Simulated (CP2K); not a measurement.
# C2H6O (dimethyl ether) at BLYP-D3(BJ)/DZVP-MOLOPT-SR-GTH (core potential), part 2 of 2

CP2K 2026.2. Earlier steps stand in the parts before.

### Step 3. The distorted shape

Contents of run.inp:

```
&global
  project_name run
  run_type ENERGY
  print_level MEDIUM
&end global

&force_eval
  method Quickstep
  &dft
    basis_set_file_name BASIS_MOLOPT
    potential_file_name GTH_POTENTIALS
    &qs
      method GPW
      eps_default 1.0E-10
    &end qs
    &mgrid
      cutoff 400
      rel_cutoff 50
      ngrids 4
    &end mgrid
    &poisson
      periodic NONE
      poisson_solver MULTIPOLE
    &end poisson
    &scf
      scf_guess ATOMIC
      eps_scf 1.0E-06
      max_scf 100
      added_mos 10
      &diagonalization
        algorithm STANDARD
      &end diagonalization
      &mixing
        method DIRECT_P_MIXING
        alpha 0.4
      &end mixing
    &end scf
    &xc
      &xc_functional BLYP
      &end xc_functional
      &vdw_potential
        potential_type PAIR_POTENTIAL
        &pair_potential
          type DFTD3(BJ)
          parameter_file_name dftd3.dat
          reference_functional BLYP
          r_cutoff 15
        &end pair_potential
      &end vdw_potential
    &end xc
    &print
      &moments
        periodic F
        reference COM
        max_moment 1
      &end moments
      &mo ON
        energies T
        occupation_numbers T
        ndigits 6
        &each
          qs_scf 0
        &end each
        add_last NUMERIC
      &end mo
      &hirshfeld OFF
      &end hirshfeld
    &end print
  &end dft
  &subsys
    &cell
      abc 9.7 10.8 10.1
      periodic NONE
    &end cell
    &coord
      C      4.517175     6.022584     4.459345
      O      5.493745     5.022084     4.508695
      C      5.409415     4.262304     5.680335
      H      3.502715     5.598914     4.486485
      H      4.647235     6.567034     3.523685
      H      4.697645     7.290556     5.968682
      H      4.436875     3.755914     5.764585
      H      6.197285     3.509444     5.644765
      H      5.551405     4.883934     6.576315
    &end coord
    &kind C
      basis_set DZVP-MOLOPT-SR-GTH-q4
      potential GTH-BLYP-q4
    &end kind
    &kind O
      basis_set DZVP-MOLOPT-SR-GTH-q6
      potential GTH-BLYP-q6
    &end kind
    &kind H
      basis_set DZVP-MOLOPT-SR-GTH-q1
      potential GTH-BLYP-q1
    &end kind
  &end subsys
&end force_eval
```

Run with:

```sh
$ OMP_NUM_THREADS=1 cp2k.psmp -i run.inp > run.out 2>&1
```

Log:

```text
CP2K| version string:                                       CP2K version 2026.2
 CP2K| Input file name                                                   run.inp

 GLOBAL| Basis set file name                                        BASIS_MOLOPT
 GLOBAL| Potential file name                                      GTH_POTENTIALS
 GLOBAL| Coordinate file name                                      __STD_INPUT__
 GLOBAL| Method name                                                        CP2K
 GLOBAL| Project name                                                        run
 GLOBAL| Run type                                                         ENERGY
 GLOBAL| FFT library                                                       FFTW3
 GLOBAL| Diagonalization library                                       ScaLAPACK
 GLOBAL| Global print level                                               MEDIUM
 GLOBAL| Total number of message passing processes                             1
 GLOBAL| Number of threads for this process                                    1
 GLOBAL| CPU model name                                                  UNKNOWN

 CELL| Volume [angstrom^3]:                                          1058.076000
 CELL| Vector a [angstrom]:       9.700     0.000     0.000   |a| =     9.700000
 CELL| Vector b [angstrom]:       0.000    10.800     0.000   |b| =    10.800000
 CELL| Vector c [angstrom]:       0.000     0.000    10.100   |c| =    10.100000
 CELL| Angle (b,c), alpha [degree]:                                    90.000000
 CELL| Angle (a,c), beta  [degree]:                                    90.000000
 CELL| Angle (a,b), gamma [degree]:                                    90.000000
 CELL| Numerically orthorhombic:                                             YES
 CELL| Periodicity                                                          NONE

 GENERATE|  Preliminary Number of Bonds generated:                             0
 GENERATE|  Achieved consistency in connectivity generation.

 PW_GRID| Information for grid number                                          1
 PW_GRID| Cutoff [a.u.]                                                     27.3
 PW_GRID| spherical cutoff:                                                   NO
 PW_GRID|   Bounds   1              0      49                Points:          50
 PW_GRID|   Bounds   2              0      49                Points:          50
 PW_GRID|   Bounds   3              0      49                Points:          50
 PW_GRID| Volume element (a.u.^3)  0.5712E-01     Volume (a.u.^3)      7140.2509
 PW_GRID| Grid span                                                    HALFSPACE

 DFT| Spin restricted Kohn-Sham (RKS) calculation                            RKS
 DFT| Multiplicity                                                             1
 DFT| Number of spin states                                                    1
 DFT| Charge                                                                   0
 DFT| Self-interaction correction (SIC)                                       NO
 DFT| Cutoffs: density                                              1.000000E-10
 DFT|          gradient                                             1.000000E-10
 DFT|          tau                                                  1.000000E-10
 DFT|          cutoff_smoothing_range                               0.000000E+00
 DFT| XC density smoothing                                                  NONE
 DFT| XC derivatives                                                          PW

 FUNCTIONAL| BECKE88:
 FUNCTIONAL| LYP:

 vdW POTENTIAL|                                                   Pair Potential
 vdW POTENTIAL|          DFT-D3 (Version 3.1)
 vdW POTENTIAL|          Potential Form: S. Grimme et al, JCP 132: 154104 (2010)
 vdW POTENTIAL|          BJ Damping: S. Grimme et al, JCC 32: 1456 (2011)
 vdW POTENTIAL|          Cutoff Radius [Bohr]:                             28.35
 vdW POTENTIAL|          s6 Scaling Factor:                               1.0000
 vdW POTENTIAL|          a1 Damping Factor:                               0.4298
 vdW POTENTIAL|          s8 Scaling Factor:                               2.6996
 vdW POTENTIAL|          a2 Damping Factor:                               4.2359
 vdW POTENTIAL|          Cutoff for CN calculation:                   0.1000E-05

 QS| Method:                                                                 GPW
 QS| Density plane wave grid type                        NON-SPHERICAL FULLSPACE
 QS| Number of grid levels:                                                    4
 QS| Density cutoff [a.u.]:                                                200.0
 QS| Multi grid cutoff [a.u.]: 1) grid level                               200.0
 QS|                           2) grid level                                66.7
 QS|                           3) grid level                                22.2
 QS|                           4) grid level                                 7.4
 QS| Grid level progression factor:                                          3.0
 QS| Relative density cutoff [a.u.]:                                        25.0
 QS| Interaction thresholds: eps_pgf_orb:                                1.0E-05
 QS|                         eps_filter_matrix:                          0.0E+00
 QS|                         eps_core_charge:                            1.0E-12
 QS|                         eps_rho_gspace:                             1.0E-10
 QS|                         eps_rho_rspace:                             1.0E-10
 QS|                         eps_gvg_rspace:                             1.0E-05
[... 140 lines left out ...]
  Step     Update method      Time    Convergence         Total energy    Change
[... 1 line left out ...]
  Decoupling Energy:                                               0.0000016708
[... 1 line left out ...]
  Decoupling Energy:                                               0.0001125373
[... 1 line left out ...]
  Decoupling Energy:                                               0.0000600631
[... 1 line left out ...]
  Decoupling Energy:                                               0.0000907251
[... 1 line left out ...]
  Decoupling Energy:                                               0.0000734193
[... 1 line left out ...]
  Decoupling Energy:                                               0.0000842642
[... 1 line left out ...]
  Decoupling Energy:                                               0.0000753704
[... 1 line left out ...]
  Decoupling Energy:                                               0.0000809666
[... 1 line left out ...]
  Decoupling Energy:                                               0.0000755458
[... 1 line left out ...]
  Decoupling Energy:                                               0.0000761468
[... 1 line left out ...]
  Decoupling Energy:                                               0.0000761796
[... 1 line left out ...]
  Decoupling Energy:                                               0.0000762329
[... 1 line left out ...]
  Decoupling Energy:                                               0.0000761767
[... 1 line left out ...]
  Decoupling Energy:                                               0.0000761966
[... 1 line left out ...]
  Decoupling Energy:                                               0.0000761949
[... 1 line left out ...]
  Decoupling Energy:                                               0.0000761944
[... 1 line left out ...]
  Decoupling Energy:                                               0.0000761943
[... 1 line left out ...]
  Decoupling Energy:                                               0.0000761941
[... 2 lines left out ...]
  *** SCF run converged in    18 steps ***

  Electronic density on regular grids:        -19.9999999992        0.0000000008
  Core density on regular grids:               19.9999999988       -0.0000000012
  Total charge density on r-space grids:       -0.0000000005
  Total charge density g-space grids:          -0.0000000005

  Overlap energy of the core charge distribution:               0.00000131291757
  Self energy of the core charge distribution:                -76.88449016523964
  Core Hamiltonian energy:                                     23.24434143404516
  Hartree energy:                                              31.86928731004002
  Exchange-correlation energy:                                 -8.99244367433139
  Dispersion energy:                                           -0.00927495210510

  Total energy:                                               -30.77257873467338

 MO| EIGENVALUES AND OCCUPATION NUMBERS
 MO|
 MO|  Index      Eigenvalue [a.u.]        Eigenvalue [eV]             Occupation
 MO|      1              -0.958595             -26.084703               2.000000
 MO|      2              -0.647326             -17.614630               2.000000
 MO|      3              -0.552976             -15.047230               2.000000
[... 16 lines of this table left out ...]
 MO|     20               0.288384               7.847339               0.000000
 MO| Sum:                                                              20.000000
 MO| E(Fermi):           -0.194941 a.u.         -5.304619 eV
 MO| Band gap:            0.153588 a.u.          4.179340 eV

 !-----------------------------------------------------------------------------!
                     Mulliken Population Analysis

 #  Atom  Element  Kind  Atomic population                           Net charge
       1     C        1          4.153543                             -0.153543
       2     O        2          6.142774                             -0.142774
       3     C        1          4.118438                             -0.118438
[... 5 lines of this table left out ...]
       9     H        3          0.943767                              0.056233
 # Total charge                             20.000000                 -0.000000

 !-----------------------------------------------------------------------------!

 ELECTRIC/MAGNETIC MOMENTS
  Reference Point [Bohr]              9.69653083      9.66987521      9.27623129
  Charges
    Electronic=    -20.00000000    Core=    20.00000000    Total=    -0.00000000
  Dipoles are based on the traditional operator.
  Dipole moment [Debye]
    X= -0.6208738E+00 Y= -0.3952325E+00 Z=  0.7356840E+00  Total=      1.0406363

 ENERGY| Total FORCE_EVAL ( QS ) energy [hartree]            -30.772578734673381

 MEMORY| Estimated peak process memory [MiB]                                 872

 -------------------------------------------------------------------------------
 ----                             MULTIGRID INFO                            ----
 -------------------------------------------------------------------------------
 count for grid        1:          10500          cutoff [a.u.]          200.00
 count for grid        2:           4479          cutoff [a.u.]           66.67
 count for grid        3:           2481          cutoff [a.u.]           22.22
 count for grid        4:            684          cutoff [a.u.]            7.41
 total gridlevel count  :          18144

 -------------------------------------------------------------------------------
 -                                                                             -
 -                                T I M I N G                                  -
 -                                                                             -
 -------------------------------------------------------------------------------
 SUBROUTINE                       CALLS  ASD         SELF TIME        TOTAL TIME
                                MAXIMUM       AVERAGE  MAXIMUM  AVERAGE  MAXIMUM
 CP2K                                 1  1.0    0.132    0.132   20.540   20.540
 qs_energies                          1  2.0    0.000    0.000   19.923   19.923
 scf_env_do_scf                       1  3.0    0.000    0.000   19.512   19.512
 scf_env_do_scf_inner_loop           18  4.0    0.002    0.002   19.512   19.512
 qs_ks_update_qs_env                 18  5.0    0.000    0.000   16.102   16.102
 rebuild_ks_matrix                   18  6.0    0.000    0.000   16.101   16.101
 qs_ks_build_kohn_sham_matrix        18  7.0    0.002    0.002   16.101   16.101
 fft_wrap_pw1pw2                    312 10.3    0.005    0.005   13.440   13.440
 fft_wrap_pw1pw2_200                201 11.8    0.088    0.088   12.973   12.973
 qs_vxc_create                       18  8.0    0.000    0.000   11.530   11.530
 xc_vxc_pw_create                    18  9.0    0.177    0.177   11.530   11.530
 fft3d_s                            313 12.3    8.126    8.126    8.134    8.134
 xc_pw_derive                       108 11.0    0.001    0.001    7.702    7.702
 xc_pw_divergence                    18 10.0    0.001    0.001    5.752    5.752
 xc_rho_set_and_dset_create          18 10.0    0.683    0.683    5.537    5.537
 -------------------------------------------------------------------------------

 -------------------------------------------------------------------------------
```

It took 21 s on 1 thread of Arm Neoverse V1, shared host; peak memory 0.85 GiB.

### Step 4. Results

The summary covers parts 1 to 2.

Level: BLYP-D3(BJ)/DZVP-MOLOPT-SR-GTH (core potential).

```
                                                         quantity          value
                                        first shape: total energy   -30.89613 Eh
                                       first shape: dipole moment         1.22 D
                                         first shape: HOMO energy       -5.66 eV
                                         first shape: LUMO energy        2.25 eV
                                       first shape: HOMO–LUMO gap        7.90 eV
                                   first shape: dispersion energy  -22.16 kJ/mol
                                    distorted shape: total energy   -30.77258 Eh
                                   distorted shape: dipole moment         1.04 D
                                     distorted shape: HOMO energy       -5.30 eV
                                     distorted shape: LUMO energy       -1.13 eV
                                   distorted shape: HOMO–LUMO gap        4.18 eV
                               distorted shape: dispersion energy  -24.35 kJ/mol
energy change with the C1–H6 bond stretched from 1.100 to 1.980 Å       3.362 eV
```

In words: With the C1–H6 bond stretched from 1.100 to 1.980 Å the energy rises by 3.36 eV (324 kJ/mol). The first shape isn't relaxed at this level, so the change isn't measured from a minimum. A restricted reference can't describe the breaking bond well at this length. Experiment gives 1.30 D for the dipole moment (NIST CCCBDB), so the computed value is 0.08 D (6 %) too low.
